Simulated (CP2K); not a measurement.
**BLYP-D3(BJ)/DZVP-MOLOPT-SR-GTH (core potential) run of CH2F2 (difluoromethane)**

Aim: the energy change on altering one bond length of CH2F2 (difluoromethane) at BLYP-D3(BJ)/DZVP-MOLOPT-SR-GTH (core potential), from 2 runs. 

The results are computed with CP2K 2026.2.

**What was measured.**

From NIST CCCBDB, for the gas: dipole moment 1.97 D.

The results are compared with them further down.

## Step 1: The structure to begin with

CH2F2: 5 atoms, total charge 0, spin state singlet. SMILES: `FCF`. The shape is that of a PBE0-D4/def2-TZVP optimisation.

Bond lengths: F1–C2 1.351 Å, C2–F3 1.351 Å, C2–H4 1.093 Å, C2–H5 1.094 Å. Angles: F1–C2–F3 108.6°, F1–C2–H4 108.8°, F1–C2–H5 108.8°, F3–C2–H4 108.8°, F3–C2–H5 108.8°, H4–C2–H5 113.0°.

## Step 2: The energy at BLYP-D3(BJ)/DZVP-MOLOPT-SR-GTH (core potential)

File mol.inp:

```
&GLOBAL
    PROJECT_NAME mol
    RUN_TYPE ENERGY
    PRINT_LEVEL MEDIUM
&END GLOBAL

&FORCE_EVAL
    METHOD QUICKSTEP
    &DFT
        BASIS_SET_FILE_NAME BASIS_MOLOPT
        POTENTIAL_FILE_NAME GTH_POTENTIALS
        &QS
            METHOD GPW
            EPS_DEFAULT 1.0E-10
        &END QS
        &MGRID
            CUTOFF 400
            REL_CUTOFF 50
            NGRIDS 4
        &END MGRID
        &POISSON
            PERIODIC NONE
            POISSON_SOLVER WAVELET
        &END POISSON
        &SCF
            SCF_GUESS ATOMIC
            EPS_SCF 1.0E-06
            MAX_SCF 150
            ADDED_MOS 10
            &DIAGONALIZATION
                ALGORITHM STANDARD
            &END DIAGONALIZATION
            &MIXING
                METHOD DIRECT_P_MIXING
                ALPHA 0.4
            &END MIXING
        &END SCF
        &XC
            &XC_FUNCTIONAL BLYP
            &END XC_FUNCTIONAL
            &VDW_POTENTIAL
                POTENTIAL_TYPE PAIR_POTENTIAL
                &PAIR_POTENTIAL
                    TYPE DFTD3(BJ)
                    PARAMETER_FILE_NAME dftd3.dat
                    REFERENCE_FUNCTIONAL BLYP
                    R_CUTOFF 15
                &END PAIR_POTENTIAL
            &END VDW_POTENTIAL
        &END XC
        &PRINT
            &MOMENTS
                PERIODIC F
                REFERENCE COM
                MAX_MOMENT 1
            &END MOMENTS
            &MO ON
                ENERGIES T
                OCCUPATION_NUMBERS T
                NDIGITS 6
                &EACH
                    QS_SCF 0
                &END EACH
                ADD_LAST NUMERIC
            &END MO
            &HIRSHFELD OFF
            &END HIRSHFELD
        &END PRINT
    &END DFT
    &SUBSYS
        &CELL
            ABC 12.2 12.2 12.2
            PERIODIC NONE
        &END CELL
        &COORD
            F      5.018100     6.325550     6.797250
            C      6.101500     6.117450     6.016650
            F      7.181900     5.955150     6.812150
            H      5.948700     5.201450     5.439450
            H      6.256700     6.998550     5.387850
        &END COORD
        &KIND F
            BASIS_SET DZVP-MOLOPT-SR-GTH-q7
            POTENTIAL GTH-BLYP-q7
        &END KIND
        &KIND C
            BASIS_SET DZVP-MOLOPT-SR-GTH-q4
            POTENTIAL GTH-BLYP-q4
        &END KIND
        &KIND H
            BASIS_SET DZVP-MOLOPT-SR-GTH-q1
            POTENTIAL GTH-BLYP-q1
        &END KIND
    &END SUBSYS
&END FORCE_EVAL
```

Command:

```bash
OMP_NUM_THREADS=1 cp2k.psmp mol.inp > mol.out
```

Output:

```text
CP2K| version string:                                       CP2K version 2026.2
[...]
 GLOBAL| Method name                                                        CP2K
[...]
 GLOBAL| Run type                                                         ENERGY
[...]
 DFT| Spin restricted Kohn-Sham (RKS) calculation                            RKS
 DFT| Multiplicity                                                             1
[...]
 DFT| Charge                                                                   0
[...]
 FUNCTIONAL| BECKE88:
 FUNCTIONAL| LYP:
[...]
 QS| Method:                                                                 GPW
[...]
 QS| Density cutoff [a.u.]:                                                200.0
[...]
 QS| Relative density cutoff [a.u.]:                                        25.0
[...]
                             - Atoms:                                          5
[...]
                             - Spherical basis functions:                     49
[...]
 Number of electrons:                                                         20
[...]
     1 P_Mix/Diag. 0.40E+00    3.0     0.94442207       -55.0799273946 -5.51E+01
[...]
    13 DIIS/Diag.  0.24E-05    2.3     0.00000082       -55.3369086498 -2.80E-11
  *** SCF run converged in    13 steps ***
[...]
  Overlap energy of the core charge distribution:               0.00000055946673
  Self energy of the core charge distribution:               -145.45210670338622
  Core Hamiltonian energy:                                     41.61797099778908
  Hartree energy:                                              60.26645895336690
  Exchange-correlation energy:                                -11.76627320559513
  Dispersion energy:                                           -0.00295925139966
  Total energy:                                               -55.33690864975829
[...]
                     Mulliken Population Analysis
 #  Atom  Element  Kind  Atomic population                           Net charge
       1     F        1          7.173499                             -0.173499
       2     C        2          3.815537                              0.184463
       3     F        1          7.173241                             -0.173241
       4     H        3          0.918915                              0.081085
       5     H        3          0.918809                              0.081191
 # Total charge                             20.000000                 -0.000000
[...]
  Dipole moment [Debye]
    X=  0.2800285E-02 Y= -0.5229581E-01 Z= -0.1794168E+01  Total=      1.7949322
 ENERGY| Total FORCE_EVAL ( QS ) energy [hartree]            -55.336908649758286
[...]
```

It took 34 s on 1 thread of Arm Neoverse V1, shared host; peak memory 1.2 GiB.

## Step 3: The distorted shape

File qs.inp:

```
&GLOBAL
    PROJECT qs
    RUN_TYPE ENERGY
    PRINT_LEVEL MEDIUM
&END GLOBAL

&FORCE_EVAL
    METHOD QUICKSTEP
    &DFT
        BASIS_SET_FILE_NAME BASIS_MOLOPT
        POTENTIAL_FILE_NAME GTH_POTENTIALS
        &QS
            METHOD GPW
            EPS_DEFAULT 1.0E-10
        &END QS
        &MGRID
            CUTOFF 400
            REL_CUTOFF 50
            NGRIDS 4
        &END MGRID
        &POISSON
            PERIODIC NONE
            POISSON_SOLVER WAVELET
        &END POISSON
        &SCF
            SCF_GUESS ATOMIC
            EPS_SCF 1.0E-06
            MAX_SCF 100
            ADDED_MOS 5
            &DIAGONALIZATION
                ALGORITHM STANDARD
            &END DIAGONALIZATION
            &MIXING
                METHOD BROYDEN_MIXING
                ALPHA 0.4
                NBUFFER 4
            &END MIXING
        &END SCF
        &XC
            &XC_FUNCTIONAL BLYP
            &END XC_FUNCTIONAL
            &VDW_POTENTIAL
                POTENTIAL_TYPE PAIR_POTENTIAL
                &PAIR_POTENTIAL
                    TYPE DFTD3(BJ)
                    PARAMETER_FILE_NAME dftd3.dat
                    REFERENCE_FUNCTIONAL BLYP
                    R_CUTOFF 15
                &END PAIR_POTENTIAL
            &END VDW_POTENTIAL
        &END XC
        &PRINT
            &MOMENTS
                PERIODIC F
                REFERENCE COM
                MAX_MOMENT 1
            &END MOMENTS
            &MO ON
                ENERGIES T
                OCCUPATION_NUMBERS T
                NDIGITS 6
                &EACH
                    QS_SCF 0
                &END EACH
                ADD_LAST NUMERIC
            &END MO
            &HIRSHFELD OFF
            &END HIRSHFELD
        &END PRINT
    &END DFT
    &SUBSYS
        &CELL
            ABC 12.9 12.9 12.9
            PERIODIC NONE
        &END CELL
        &COORD
            F     -1.259544    -0.866143     1.452876
            C     -0.176144    -1.074243     0.672276
            F      0.904256    -1.236543     1.467776
            H     -0.328944    -1.990243     0.095076
            H      0.165300     0.864200    -0.711100
        &END COORD
        &TOPOLOGY
            &CENTER_COORDINATES
            &END CENTER_COORDINATES
        &END TOPOLOGY
        &KIND F
            BASIS_SET DZVP-MOLOPT-SR-GTH-q7
            POTENTIAL GTH-BLYP-q7
        &END KIND
        &KIND C
            BASIS_SET DZVP-MOLOPT-SR-GTH-q4
            POTENTIAL GTH-BLYP-q4
        &END KIND
        &KIND H
            BASIS_SET DZVP-MOLOPT-SR-GTH-q1
            POTENTIAL GTH-BLYP-q1
        &END KIND
    &END SUBSYS
&END FORCE_EVAL
```

Command:

```bash
OMP_NUM_THREADS=1 cp2k.psmp qs.inp > qs.out
```

Output:

```text
CP2K| version string:                                       CP2K version 2026.2
[...]
 GLOBAL| Method name                                                        CP2K
[...]
 GLOBAL| Run type                                                         ENERGY
[...]
 DFT| Spin restricted Kohn-Sham (RKS) calculation                            RKS
 DFT| Multiplicity                                                             1
[...]
 DFT| Charge                                                                   0
[...]
 FUNCTIONAL| BECKE88:
 FUNCTIONAL| LYP:
[...]
 QS| Method:                                                                 GPW
[...]
 QS| Density cutoff [a.u.]:                                                200.0
[...]
 QS| Relative density cutoff [a.u.]:                                        25.0
[...]
                             - Atoms:                                          5
[...]
                             - Spherical basis functions:                     49
[...]
 Number of electrons:                                                         20
[...]
     1 NoMix/Diag. 0.40E+00    3.4     0.88108658       -54.9635355737 -5.50E+01
[...]
    81 Broy./Diag. 0.40E+00    3.3     0.00000034       -55.1527627996 -2.36E-07
  *** SCF run converged in    81 steps ***
[...]
  Overlap energy of the core charge distribution:               0.00000028205072
  Self energy of the core charge distribution:               -145.45210670338622
  Core Hamiltonian energy:                                     41.36202397828549
  Hartree energy:                                              60.55447296427018
  Exchange-correlation energy:                                -11.61392141529208
  Dispersion energy:                                           -0.00323190550688
  Total energy:                                               -55.15276279957877
[...]
                     Mulliken Population Analysis
 #  Atom  Element  Kind  Atomic population                           Net charge
       1     F        1          7.162026                             -0.162026
       2     C        2          3.863415                              0.136585
       3     F        1          7.162330                             -0.162330
       4     H        3          0.934379                              0.065621
       5     H        3          0.877850                              0.122150
 # Total charge                             20.000000                  0.000000
[...]
  Dipole moment [Debye]
    X=  0.8504985E-02 Y= -0.2055229E-01 Z= -0.1440434E+01  Total=      1.4406057
 ENERGY| Total FORCE_EVAL ( QS ) energy [hartree]            -55.152762799578767
[...]
```

It took 4.4 min on 1 thread of Arm Neoverse V1, shared host; peak memory 2.2 GiB.

## Step 4: Results

Level: BLYP-D3(BJ)/DZVP-MOLOPT-SR-GTH (core potential).

| quantity | value |
| --- | --- |
| first shape: total energy | -55.33691 Eh |
| first shape: dipole moment | 1.79 D |
| first shape: HOMO energy | -8.03 eV |
| first shape: LUMO energy | 2.05 eV |
| first shape: HOMO–LUMO gap | 10.08 eV |
| first shape: dispersion energy | -7.77 kJ/mol |
| distorted shape: total energy | -55.15276 Eh |
| distorted shape: dipole moment | 1.44 D |
| distorted shape: HOMO energy | -5.51 eV |
| distorted shape: LUMO energy | -3.11 eV |
| distorted shape: HOMO–LUMO gap | 2.39 eV |
| distorted shape: dispersion energy | -8.49 kJ/mol |
| energy change with the C2–H5 bond stretched from 1.094 to 2.406 Å | 5.011 eV |

In words: One bond (distorted shape) is far stretched, which a spin-restricted single reference describes badly; a broken-symmetry solution may lie lower. With the C2–H5 bond stretched from 1.094 to 2.406 Å the energy rises by 5.01 eV (483 kJ/mol). The first shape isn't relaxed at this level, so the change isn't measured from a minimum. A restricted reference can't describe the breaking bond well at this length. Experiment gives 1.97 D for the dipole moment (NIST CCCBDB), so the computed value is 0.18 D (9 %) too low.
